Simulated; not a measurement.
In plane-wave PAW HSE06, TiPbO3 in the cubic perovskite structure (Pm-3m) relaxes to a = 3.923 Å. Ti has 6 nearest neighbours from 1.96 Å (octahedral); Pb has 12 nearest neighbours from 2.77 Å (cuboctahedral).

The Kohn–Sham gap is 2.72 eV (smallest direct gap 2.73 eV). The valence maximum lies at X and the conduction minimum at Γ. Gap from HSE06 with spin–orbit coupling: 2.67 eV (at the special points and the edges found without it).

An equation-of-state fit gives a bulk modulus of 198 GPa. Bader charges are Ti +2.43, Pb +1.49, O -1.30 e.

Measured, for comparison: a (Å) 3.930 [0 K or low temperature; 0 K; as given in D. I. Bilc, R. Orlando, R. Shaltaf et al., Physical Review B (2008), arXiv:0805.0753] against 3.923. The calculation is for a static lattice.

This is a known high-temperature phase of the composition, computed here at zero pressure and temperature. The HSE06 relaxation kept the symmetry of its start; its stability against distortions is not shown here. The run is not spin-polarised. The hybrid was solved on a coarse mesh, the path and, where they were found, the r²SCAN edge points; its band edges are the extreme levels among these. Spin–orbit coupling is left out wherever it is not named.

Potentials: the earlier of the program's two PAW sets. The files were generated under PBE; for other functionals the program regenerates the frozen cores, and for LDA and PBEsol the local potential too.
